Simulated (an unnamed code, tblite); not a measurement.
**Rock-salt MgSe, lattice constant a**

Reference value: 5.46 Å (measured, room temperature, no zero-point or thermal correction; as tabulated in Lucero et al. (2012), arXiv:1111.4515).

**Question.** What do GFN2-xTB, LDA, PBE, PBE-D4, HSE06 give, and how far is each from the reference?

**Answer.** 
```
level (code)       value (Å)  difference (%)
-----------------  ---------  --------------
GFN2-xTB (tblite)      5.660           +3.66
LDA (unnamed code)           5.391           -1.26
PBE (unnamed code)           5.508           +0.88
PBE-D4 (unnamed code)        5.442           -0.33
HSE06 (unnamed code)         5.465           +0.09
```

The reference is not for a static lattice or low temperature, so close values are not ranked against it. Off by more than 1.25 % (a bound picked here): GFN2-xTB (+3.66 %), LDA (-1.26 %).

The reference has no zero-point or thermal correction, while the calculations are for a static lattice, so the differences are not the levels' errors alone. A static lattice is as a rule a little smaller than the measured one.  GFN2-xTB: the method was fitted mainly to molecules. GFN2-xTB: the run uses a supercell at the zone centre in place of a k mesh. Cutoffs and k meshes differ between the levels. The unnamed code's density-functional and Hartree–Fock values are scalar-relativistic unless marked +SOC, with PAW data made under PBE.

Differences are worked out from the printed values.

The unnamed code is a first-principles code.
